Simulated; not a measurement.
# In2HgTe4 (I-4, No. 82)

Method: r²SCAN (PAW).

Run with plane-wave cutoff 560 eV, 8×8×8 k mesh, Fermi–Dirac smearing 0.01 eV, scalar-relativistic PAW data made under PBE.

Cell (measured lattice):

```cif
data_Hg2In4Te8
_chemical_formula_sum 'In4 Hg2 Te8'
_space_group_name_H-M_alt 'I-4'
_space_group_IT_number 82
_space_group_name_Hall 'I -4'
_cell_length_a 6.18600
_cell_length_b 6.18600
_cell_length_c 12.37000
_cell_angle_alpha 90.000
_cell_angle_beta 90.000
_cell_angle_gamma 90.000
loop_
_atom_site_label
_atom_site_type_symbol
_atom_site_symmetry_multiplicity
_atom_site_Wyckoff_symbol
_atom_site_fract_x
_atom_site_fract_y
_atom_site_fract_z
_atom_site_occupancy
In1 In 2 c 0.00000 0.50000 0.25000 1
Hg1 Hg 2 a 0.00000 0.00000 0.00000 1
Te1 Te 8 g 0.27000 0.23000 0.13500 1
In2 In 2 b 0.00000 0.00000 0.50000 1
```
(The calculation used a cell of 7 atoms; values per cell refer to that cell.)

band gap: 1.16 eV

Measured, for comparison: band gap 0.86 eV (temperature not stated, no zero-point or thermal correction; as tabulated in Kim et al. (2020), doi:10.1038/s41597-020-00723-8).

Note: cell and atoms aren't relaxed at this level (largest force component 0.38 eV/Å, pressure 3.7 GPa).

Spin–orbit coupling is not included; with these elements it can move the gap by several tenths of an eV or more.

Static lattice: no zero-point or thermal effects.

It cost about 8 core-minutes (a rough figure) of CPU time.
